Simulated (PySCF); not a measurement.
**C₃HF₃: NMR shifts, electronic excitations and K edges in gas and solvents**

Aim: compute the NMR shifts, electronic excitations and K edges of C₃HF₃ (`C#CC(F)(F)F`), and see what a dielectric continuum does where one was used.

Computed with PySCF 2.14.0, with density-fitted response routines of our own, on a single molecule, in the gas phase or a continuum. Atoms count from 0, in the outputs and in this text.

**What was measured.**

G. Saielli, R. Bini, A. Bagno, Computational 19F NMR. 2. Organic compounds, RSC Adv. 2014, ESI (exp. from Berger-Braun-Kalinowski 1994 and Everett 1995) reports: ¹⁹F shift of F3, F4, F5 against CFCl3 (phase not stated) -52.1 ppm.

The runs below are set against these values where they give the same quantity.

## Step 1: Starting geometry

7 atoms, charge 0, multiplicity 1; geometry from: GFN2-xTB.

Bonds of the start (Å): C0–C1 1.20, C1–C2 1.46, C2–F3 1.34, C2–F4 1.34, C2–F5 1.34, C0–H6 1.05.

## Step 2: Relaxing the molecule at PBE0-D3(BJ)/def2-SVP

Job settings and geometry (Å):

```
{"job": {"xc": "PBE0", "basis": "def2-SVP", "d3": "d3bj", "grid": 1, "kind": "geom"}, "charge": 0, "multiplicity": 1}
C      1.747063    -0.137624     0.013814
C      0.554807    -0.043446     0.001916
C     -0.898499     0.071844    -0.012932
F     -1.446711    -0.629482    -1.016353
F     -1.448937    -0.379198     1.123974
F     -1.298998     1.343351    -0.161843
H      2.794607    -0.220541     0.024346
```

Output:

```text
step   0  E = -413.64000805  max force = 0.023512
step   1  E = -413.64060229  max force = 0.012297
step   2  E = -413.64098410  max force = 0.003948
step   3  E = -413.64111653  max force = 0.001703
step   4  E = -413.64116572  max force = 0.000976
step   5  E = -413.64118682  max force = 0.001131
step   6  E = -413.64119224  max force = 0.000657
step   7  E = -413.64119373  max force = 0.000176
optimisation converged
```

Wall time 27 s (1 thread, shared host).

The steps of the relaxation:

```
step  energy from step 0 (eV)  largest force component (eV/Å)
   0                   0.0000                          1.2090
   1                  -0.0162                          0.6323
   2                  -0.0266                          0.2030
   3                  -0.0302                          0.0876
   4                  -0.0315                          0.0502
   5                  -0.0321                          0.0582
   6                  -0.0322                          0.0338
   7                  -0.0323                          0.0091
```

Close pairs (by a distance rule), those that changed most:

```
 bond  before (Å)  after (Å)  change (Å)
C0–H6       1.051      1.076      +0.025
C1–C2       1.458      1.469      +0.011
C0–C1       1.196      1.207      +0.011
C2–F3       1.341      1.332      -0.010
C2–F5       1.341      1.332      -0.010
C2–F4       1.341      1.332      -0.009
```

The end geometry stands in the next job.

```csv
at the end point,value
point group (found at 0.08 Å tolerance),C3v
"rotational constants (GHz, main isotopes)","5.735, 2.877, 2.877"
dipole moment (D),2.22
```

## Step 3: NMR shieldings: PBE0/pcSseg-1 in acetonitrile

Job settings and geometry (Å):

```
{"job": {"kind": "nmr", "xc": "PBE0", "basis": "pcSseg-1", "solvent": "acetonitrile", "pop": true}, "charge": 0, "multiplicity": 1}
C      1.724570    -0.262673    -0.142928
C      0.534841    -0.080227    -0.058527
C     -0.914068     0.139581     0.043844
F     -1.276559     0.352618     1.307520
F     -1.288092     1.198349    -0.672576
F     -1.589239    -0.917379    -0.404155
H      2.785260    -0.426458    -0.216980
```

With the program's defaults for keys left out, this is: GIAO PBE0/pcSseg-1 NMR shielding, non-relativistic, IEF-PCM acetonitrile.

Output:

```text
coarse grid: 7136 points
cycle   1  E = -413.7288203702  dE =  1.031e+00  |g| = 8.957e-01  |ddm| = 2.733e+00
cycle   2  E = -413.5964795359  dE =  1.323e-01  |g| = 1.308e+00  |ddm| = 1.103e+00
cycle   3  E = -413.8625150433  dE = -2.660e-01  |g| = 1.416e-01  |ddm| = 6.572e-01
cycle   4  E = -413.8660964309  dE = -3.581e-03  |g| = 7.340e-02  |ddm| = 1.253e-01
cycle   5  E = -413.8673573745  dE = -1.261e-03  |g| = 1.510e-02  |ddm| = 4.706e-02
cycle   6  E = -413.8674038747  dE = -4.650e-05  |g| = 1.700e-03  |ddm| = 1.186e-02
cycle   7  E = -413.8674044951  dE = -6.204e-07  |g| = 2.146e-04  |ddm| = 1.445e-03
final grid: 73808 points
cycle   8  E = -413.9236517505  dE = -3.342e-05  |g| = 4.723e-03  |ddm| = 3.171e-02
cycle   9  E = -413.9236498270  dE =  1.924e-06  |g| = 6.279e-03  |ddm| = 7.014e-03
cycle  10  E = -413.9236559189  dE = -6.092e-06  |g| = 3.724e-04  |ddm| = 3.304e-03
cycle  11  E = -413.9236559463  dE = -2.742e-08  |g| = 1.339e-04  |ddm| = 4.080e-04
cycle  12  E = -413.9236559485  dE = -2.261e-09  |g| = 8.656e-05  |ddm| = 1.291e-04
cycle  13  E = -413.9236559503  dE = -1.764e-09  |g| = 1.565e-05  |ddm| = 5.856e-05
cycle  14  E = -413.9236559504  dE = -5.423e-11  |g| = 3.966e-06  |ddm| = 1.155e-05
converged SCF energy = -413.9236559504

GIAO shielding tensors (ppm)
atom      isotropic    diamagn.    paramagn.     s11        s22        s33       span
  0 C       98.748     253.612    -154.864     27.034     27.085    242.126    215.092
  1 C      111.393     262.649    -151.256     17.500     17.539    299.141    281.641
  2 C       65.871     238.021    -172.150     57.690     69.943     69.980     12.290
  3 F      242.618     472.544    -229.925    157.218    228.146    342.490    185.272
  4 F      242.584     472.429    -229.845    157.096    228.045    342.612    185.516
  5 F      242.512     472.452    -229.941    157.099    227.993    342.443    185.343
  6 H       27.921      30.566      -2.645     23.196     23.196     37.370     14.174
```

Run time: 9.6 s. Hardware: 1 thread, shared host.

The references, computed at this level on geometries of the same kind, shield at (ppm): ¹H TMS 31.24, ¹³C TMS 185.5, ¹⁹F CFCl3 180.5. Their shielding less the atom's gives the shift. The references are single molecules in the same continuum, so shifts against H2O, NH3, PH3, H3PO4 or CFCl3 are not on the usual liquid scales and can be off by tens of ppm. Atoms listed in one row are averaged.

| atoms | environment | σ (ppm) | δ (ppm) | measured |
| --- | --- | --- | --- | --- |
| C2 | CF3 carbon | 65.9 | 119.6 | – |
| C0 | terminal alkyne carbon | 98.7 | 86.7 | – |
| C1 | alkyne carbon | 111.4 | 74.1 | – |
| H6 | hydrogen on a terminal alkyne carbon | 27.92 | 3.32 | – |
| F3, F4, F5 | fluorine of a CF3 group | 242.6 | -62.1 | -52.1 |

Measured data from: G. Saielli, R. Bini, A. Bagno, Computational 19F NMR. 2. Organic compounds, RSC Adv. 2014, ESI (exp. from Berger-Braun-Kalinowski 1994 and Everett 1995), against CFCl3.

Charges from the same density, by scheme (e):

```
     atoms  Mulliken    IAO  Hirshfeld  ESP fit
        C0     -0.18  -0.13      -0.04    -0.31
        C1     -0.05  -0.11      -0.09    -0.11
        C2      0.89   0.82       0.27     0.66
F3, F4, F5     -0.26  -0.27      -0.09    -0.19
```

Mayer bond orders: C0–C1 2.48, C1–C2 1.04, C2–F3 0.98, C2–F4 0.98, C2–F5 0.98.

## Step 4: Nuclear shieldings: PBE0/pcSseg-1 in chloroform

Settings changed since step 3:

```diff
@@ -1,2 +1,2 @@
-{"job": {"kind": "nmr", "xc": "PBE0", "basis": "pcSseg-1", "solvent": "acetonitrile", "pop": true}, "charge": 0, "multiplicity": 1}
+{"job": {"kind": "nmr", "xc": "PBE0", "basis": "pcSseg-1", "solvent": "chloroform", "pop": false}, "charge": 0, "multiplicity": 1}
 C      1.724570    -0.262673    -0.142928
```

Method: GIAO PBE0/pcSseg-1 NMR shielding, non-relativistic, IEF-PCM chloroform.

Output:

```text
coarse grid: 7136 points
cycle   1  E = -413.7270481958  dE =  1.033e+00  |g| = 8.981e-01  |ddm| = 2.734e+00
cycle   2  E = -413.5921106636  dE =  1.349e-01  |g| = 1.317e+00  |ddm| = 1.118e+00
cycle   3  E = -413.8606666282  dE = -2.686e-01  |g| = 1.500e-01  |ddm| = 6.682e-01
cycle   4  E = -413.8647897774  dE = -4.123e-03  |g| = 7.563e-02  |ddm| = 1.326e-01
cycle   5  E = -413.8661314487  dE = -1.342e-03  |g| = 1.567e-02  |ddm| = 4.832e-02
cycle   6  E = -413.8661818191  dE = -5.037e-05  |g| = 1.744e-03  |ddm| = 1.263e-02
cycle   7  E = -413.8661824742  dE = -6.551e-07  |g| = 2.275e-04  |ddm| = 1.467e-03
final grid: 73808 points
cycle   8  E = -413.9224358914  dE = -3.338e-05  |g| = 4.730e-03  |ddm| = 3.138e-02
cycle   9  E = -413.9224339013  dE =  1.990e-06  |g| = 6.312e-03  |ddm| = 7.161e-03
cycle  10  E = -413.9224400698  dE = -6.169e-06  |g| = 3.754e-04  |ddm| = 3.369e-03
cycle  11  E = -413.9224400971  dE = -2.721e-08  |g| = 1.431e-04  |ddm| = 4.186e-04
cycle  12  E = -413.9224400993  dE = -2.260e-09  |g| = 9.989e-05  |ddm| = 1.394e-04
cycle  13  E = -413.9224401017  dE = -2.390e-09  |g| = 1.519e-05  |ddm| = 6.624e-05
cycle  14  E = -413.9224401018  dE = -5.195e-11  |g| = 4.023e-06  |ddm| = 1.163e-05
converged SCF energy = -413.9224401018

GIAO shielding tensors (ppm)
atom      isotropic    diamagn.    paramagn.     s11        s22        s33       span
  0 C       99.895     254.153    -154.258     28.723     28.773    242.188    213.465
  1 C      110.984     262.417    -151.432     16.852     16.891    299.210    282.359
  2 C       65.884     238.036    -172.152     57.340     70.138     70.174     12.833
  3 F      242.147     472.496    -230.349    156.778    227.605    342.058    185.280
  4 F      242.110     472.382    -230.272    156.651    227.499    342.179    185.528
  5 F      242.038     472.405    -230.367    156.656    227.447    342.011    185.354
  6 H       28.117      30.724      -2.607     23.429     23.429     37.492     14.063
```

Run time: 7.7 s. Hardware: 1 thread, shared host.

In short: δ C2 119.3, C0 85.3, C1 74.2, F3 -62.5, H6 3.13 ppm (means over like atoms).

## Step 5: Shielding tensors: PBE0/pcSseg-1 in water

Settings changed since step 4:

```diff
@@ -1,2 +1,2 @@
-{"job": {"kind": "nmr", "xc": "PBE0", "basis": "pcSseg-1", "solvent": "chloroform", "pop": false}, "charge": 0, "multiplicity": 1}
+{"job": {"kind": "nmr", "xc": "PBE0", "basis": "pcSseg-1", "solvent": "water", "pop": false}, "charge": 0, "multiplicity": 1}
 C      1.724570    -0.262673    -0.142928
```

Method: GIAO PBE0/pcSseg-1 NMR shielding, non-relativistic, IEF-PCM water.

Output:

```text
coarse grid: 7136 points
cycle   1  E = -413.7289848817  dE =  1.031e+00  |g| = 8.955e-01  |ddm| = 2.733e+00
cycle   2  E = -413.5969111612  dE =  1.321e-01  |g| = 1.307e+00  |ddm| = 1.101e+00
cycle   3  E = -413.8626848903  dE = -2.658e-01  |g| = 1.408e-01  |ddm| = 6.561e-01
cycle   4  E = -413.8662177099  dE = -3.533e-03  |g| = 7.321e-02  |ddm| = 1.247e-01
cycle   5  E = -413.8674717175  dE = -1.254e-03  |g| = 1.505e-02  |ddm| = 4.695e-02
cycle   6  E = -413.8675178811  dE = -4.616e-05  |g| = 1.698e-03  |ddm| = 1.180e-02
cycle   7  E = -413.8675185004  dE = -6.193e-07  |g| = 2.134e-04  |ddm| = 1.447e-03
final grid: 73808 points
cycle   8  E = -413.9237651880  dE = -3.342e-05  |g| = 4.723e-03  |ddm| = 3.174e-02
cycle   9  E = -413.9237632704  dE =  1.918e-06  |g| = 6.276e-03  |ddm| = 7.001e-03
cycle  10  E = -413.9237693553  dE = -6.085e-06  |g| = 3.723e-04  |ddm| = 3.298e-03
cycle  11  E = -413.9237693827  dE = -2.742e-08  |g| = 1.338e-04  |ddm| = 4.071e-04
cycle  12  E = -413.9237693850  dE = -2.262e-09  |g| = 8.631e-05  |ddm| = 1.290e-04
cycle  13  E = -413.9237693868  dE = -1.757e-09  |g| = 1.558e-05  |ddm| = 5.837e-05
cycle  14  E = -413.9237693868  dE = -5.400e-11  |g| = 3.960e-06  |ddm| = 1.150e-05
converged SCF energy = -413.9237693868

GIAO shielding tensors (ppm)
atom      isotropic    diamagn.    paramagn.     s11        s22        s33       span
  0 C       98.643     253.561    -154.918     26.878     26.930    242.122    215.243
  1 C      111.430     262.671    -151.241     17.558     17.598    299.134    281.576
  2 C       65.869     238.019    -172.150     57.721     69.925     69.962     12.242
  3 F      242.660     472.548    -229.888    157.258    228.194    342.529    185.271
  4 F      242.627     472.433    -229.807    157.136    228.093    342.651    185.515
  5 F      242.554     472.457    -229.903    157.139    228.041    342.482    185.342
  6 H       27.902      30.551      -2.649     23.174     23.174     37.359     14.185
```

Wall time 8.4 s (1 thread, shared host).

This run: δ C2 119.6, C0 86.9, C1 74.1, F3 -62.0, H6 3.34 ppm (means over like atoms).

## Step 6: NMR shieldings: WP04/pcSseg-1 in chloroform

Settings changed since step 5:

```diff
@@ -1,2 +1,2 @@
-{"job": {"kind": "nmr", "xc": "PBE0", "basis": "pcSseg-1", "solvent": "water", "pop": false}, "charge": 0, "multiplicity": 1}
+{"job": {"kind": "nmr", "xc": "WP04", "basis": "pcSseg-1", "solvent": "chloroform", "pop": false}, "charge": 0, "multiplicity": 1}
 C      1.724570    -0.262673    -0.142928
```

With the program's defaults for keys left out, this is: GIAO WP04/pcSseg-1 NMR shielding, non-relativistic, IEF-PCM chloroform.

Output:

```text
coarse grid: 7136 points
cycle   1  E = -421.7103557508  dE =  1.038e+00  |g| = 1.304e+00  |ddm| = 2.775e+00
cycle   2  E = -421.2993308015  dE =  4.110e-01  |g| = 2.112e+00  |ddm| = 1.627e+00
cycle   3  E = -421.9506004441  dE = -6.513e-01  |g| = 2.540e-01  |ddm| = 1.079e+00
cycle   4  E = -421.9595634158  dE = -8.963e-03  |g| = 1.707e-01  |ddm| = 2.507e-01
cycle   5  E = -421.9666376804  dE = -7.074e-03  |g| = 2.795e-02  |ddm| = 1.072e-01
cycle   6  E = -421.9668215634  dE = -1.839e-04  |g| = 4.711e-03  |ddm| = 2.476e-02
cycle   7  E = -421.9668264874  dE = -4.924e-06  |g| = 1.232e-03  |ddm| = 4.285e-03
final grid: 73808 points
cycle   8  E = -422.0437595339  dE = -4.320e-05  |g| = 7.179e-03  |ddm| = 3.488e-02
cycle   9  E = -422.0437507015  dE =  8.832e-06  |g| = 1.069e-02  |ddm| = 9.840e-03
cycle  10  E = -422.0437675558  dE = -1.685e-05  |g| = 6.012e-04  |ddm| = 5.544e-03
cycle  11  E = -422.0437675954  dE = -3.956e-08  |g| = 4.446e-04  |ddm| = 6.561e-04
cycle  12  E = -422.0437676367  dE = -4.129e-08  |g| = 1.656e-04  |ddm| = 3.210e-04
cycle  13  E = -422.0437676432  dE = -6.555e-09  |g| = 1.676e-05  |ddm| = 1.098e-04
cycle  14  E = -422.0437676433  dE = -6.241e-11  |g| = 4.970e-06  |ddm| = 1.306e-05
converged SCF energy = -422.0437676433

GIAO shielding tensors (ppm)
atom      isotropic    diamagn.    paramagn.     s11        s22        s33       span
  0 C       95.245     253.514    -158.270     21.645     21.693    242.395    220.750
  1 C      106.533     260.617    -154.085     10.964     11.001    297.633    286.669
  2 C       49.921     241.915    -191.994     43.636     53.041     53.085      9.449
  3 F      239.989     475.070    -235.081    149.304    220.836    349.826    200.522
  4 F      239.948     474.945    -234.997    149.175    220.723    349.947    200.772
  5 F      239.891     474.968    -235.077    149.189    220.708    349.777    200.588
  6 H       28.517      31.529      -3.011     23.990     23.990     37.572     13.581
```

Wall time 8.1 s (1 thread, shared host).

This run: δ C2 123.2, C0 77.9, C1 66.6, F3 -60.0, H6 3.03 ppm (means over like atoms).

## Step 7: Nuclear shieldings: wB97X-D/pcSseg-1 in chloroform

Settings changed since step 6:

```diff
@@ -1,2 +1,2 @@
-{"job": {"kind": "nmr", "xc": "WP04", "basis": "pcSseg-1", "solvent": "chloroform", "pop": false}, "charge": 0, "multiplicity": 1}
+{"job": {"kind": "nmr", "xc": "wB97X-D", "basis": "pcSseg-1", "solvent": "chloroform", "pop": false}, "charge": 0, "multiplicity": 1}
 C      1.724570    -0.262673    -0.142928
```

Level: GIAO wB97X-D/pcSseg-1 NMR shielding, non-relativistic, IEF-PCM chloroform.

Output:

```text
coarse grid: 7136 points
cycle   1  E = -413.9874118666  dE =  1.103e+00  |g| = 9.735e-01  |ddm| = 2.712e+00
cycle   2  E = -413.9708898696  dE =  1.652e-02  |g| = 1.118e+00  |ddm| = 1.039e+00
cycle   3  E = -414.1558723651  dE = -1.850e-01  |g| = 8.675e-02  |ddm| = 5.106e-01
cycle   4  E = -414.1570697400  dE = -1.197e-03  |g| = 4.374e-02  |ddm| = 7.696e-02
cycle   5  E = -414.1574950285  dE = -4.253e-04  |g| = 1.253e-02  |ddm| = 3.566e-02
cycle   6  E = -414.1575274502  dE = -3.242e-05  |g| = 1.713e-03  |ddm| = 1.015e-02
cycle   7  E = -414.1575283264  dE = -8.761e-07  |g| = 2.832e-04  |ddm| = 2.589e-03
final grid: 73808 points
cycle   8  E = -414.2152379343  dE = -9.780e-05  |g| = 7.471e-03  |ddm| = 5.078e-02
cycle   9  E = -414.2152393113  dE = -1.377e-06  |g| = 7.066e-03  |ddm| = 7.647e-03
cycle  10  E = -414.2152453068  dE = -5.995e-06  |g| = 6.461e-04  |ddm| = 3.190e-03
cycle  11  E = -414.2152453748  dE = -6.793e-08  |g| = 3.199e-04  |ddm| = 5.291e-04
cycle  12  E = -414.2152453935  dE = -1.873e-08  |g| = 1.180e-04  |ddm| = 2.767e-04
cycle  13  E = -414.2152453967  dE = -3.230e-09  |g| = 1.451e-05  |ddm| = 8.175e-05
cycle  14  E = -414.2152453968  dE = -9.277e-11  |g| = 4.827e-06  |ddm| = 3.147e-05
converged SCF energy = -414.2152453968

GIAO shielding tensors (ppm)
atom      isotropic    diamagn.    paramagn.     s11        s22        s33       span
  0 C       99.151     254.577    -155.426     27.385     27.437    242.631    215.246
  1 C      110.854     262.858    -152.003     16.087     16.128    300.348    284.260
  2 C       66.070     237.950    -171.880     57.295     70.436     70.480     13.185
  3 F      245.593     472.663    -227.070    160.269    230.900    345.611    185.343
  4 F      245.544     472.548    -227.004    160.124    230.775    345.733    185.609
  5 F      245.491     472.572    -227.081    160.161    230.754    345.557    185.396
  6 H       28.140      30.768      -2.629     23.436     23.436     37.546     14.110
```

It took 9 s on 1 thread, shared host.

In short: δ C2 119.2, C0 86.1, C1 74.4, F3 -56.1, H6 3.22 ppm (means over like atoms).

## Step 8: Excited states and response: wB97X-D/def2-SVPD

Settings changed since step 7:

```diff
@@ -1,2 +1,2 @@
-{"job": {"kind": "nmr", "xc": "wB97X-D", "basis": "pcSseg-1", "solvent": "chloroform", "pop": false}, "charge": 0, "multiplicity": 1}
+{"job": {"kind": "uv", "xc": "wB97X-D", "basis": "def2-SVPD", "dynamic": true, "nstates": 6, "ntriplets": 0}, "charge": 0, "multiplicity": 1}
 C      1.724570    -0.262673    -0.142928
```

Level: TDDFT wB97X-D/def2-SVPD, vertical, gas phase, core orbitals frozen in the response.

Output:

```text
coarse grid: 7136 points
cycle   1  E = -413.7346731024  dE =  1.068e+00  |g| = 9.236e-01  |ddm| = 6.437e+00
cycle   2  E = -413.7229292856  dE =  1.174e-02  |g| = 1.042e+00  |ddm| = 2.128e+00
cycle   3  E = -413.8943488462  dE = -1.714e-01  |g| = 1.009e-01  |ddm| = 1.124e+00
cycle   4  E = -413.8961090318  dE = -1.760e-03  |g| = 4.546e-02  |ddm| = 1.846e-01
cycle   5  E = -413.8965821888  dE = -4.732e-04  |g| = 1.438e-02  |ddm| = 1.521e-01
cycle   6  E = -413.8966271975  dE = -4.501e-05  |g| = 1.633e-03  |ddm| = 3.104e-02
cycle   7  E = -413.8966280600  dE = -8.625e-07  |g| = 2.890e-04  |ddm| = 1.009e-02
final grid: 73808 points
cycle   8  E = -413.9532741622  dE = -1.054e-04  |g| = 7.619e-03  |ddm| = 1.828e-01
cycle   9  E = -413.9532764586  dE = -2.296e-06  |g| = 7.725e-03  |ddm| = 2.089e-02
cycle  10  E = -413.9532847042  dE = -8.246e-06  |g| = 6.282e-04  |ddm| = 4.699e-03
cycle  11  E = -413.9532847705  dE = -6.631e-08  |g| = 4.296e-04  |ddm| = 2.189e-03
cycle  12  E = -413.9532848034  dE = -3.296e-08  |g| = 1.771e-04  |ddm| = 7.128e-04
cycle  13  E = -413.9532848111  dE = -7.699e-09  |g| = 2.134e-05  |ddm| = 3.910e-04
cycle  14  E = -413.9532848113  dE = -1.601e-10  |g| = 5.766e-06  |ddm| = 1.021e-04
converged SCF energy = -413.9532848113

Static polarisability (au): isotropic 37.039, principal 30.641 30.646 49.829

Singlet excitations
state   eV       nm        f      main configurations
  1   6.4959    190.9   0.00000   H->L 0.48, H-1->L+1 0.47
  2   6.7652    183.3   0.00003   H-1->L+1 0.40, H->L 0.40, H-1->L 0.09
  3   6.7657    183.3   0.00003   H->L+1 0.40, H-1->L 0.40, H-1->L+1 0.10
  4   8.9595    138.4   0.09448   H->L+2 0.91
  5   8.9598    138.4   0.09453   H-1->L+2 0.91
  6   9.8621    125.7   0.01444   H->L+3 0.71, H->L+4 0.23
```

It took 16 s on 1 thread, shared host.

Frontier orbitals and where they lie:

| orbital | eV | atoms |
| --- | --- | --- |
| HOMO−3 | -14.37 | F4 23 %, F5 23 %, F3 23 % |
| HOMO−2 | -14.22 | F4 34 %, F3 33 %, F5 33 % |
| HOMO−1 | -11.23 | C1 44 %, C0 43 % |
| HOMO | -11.23 | C1 44 %, C0 43 % |
| LUMO | 1.49 | C0 37 %, C1 32 %, H6 9 % |
| LUMO+1 | 1.49 | C0 37 %, C1 32 %, H6 9 % |
| LUMO+2 | 2.25 | C0 46 %, C1 17 %, H6 14 % |

With each of the 6 states as a Gaussian band of 0.4 eV half-width at 1/e, the curve within the window shown has maxima at 138 nm (ε 7,600) L/(mol cm). Beyond the last state computed it falls off for lack of states. The curve at chosen wavelengths:

(nm, ε (L/mol/cm)): (122, 334), (126, 643), (129, 935), (133, 3468), (136, 6586), (140, 7153), (143, 4527), (147, 1360), (150, 376), (154, 44), (157, 7), (161, 0), (164, 0), (168, 0), (171, 1), (175, 1), (178, 2), (182, 2), (185, 2), (189, 2), (192, 1), (196, 1), (199, 0), (203, 0), (206, 0), (210, 0)

Ground-state properties from the same run:

```
           property  computed
  dipole moment (D)      2.37
polarisability (Å³)      5.49
 HOMO–LUMO gap (eV)     12.72
      −ε(HOMO) (eV)     11.23
C6 with itself (au)       662
```

[end of part 1 of 2]
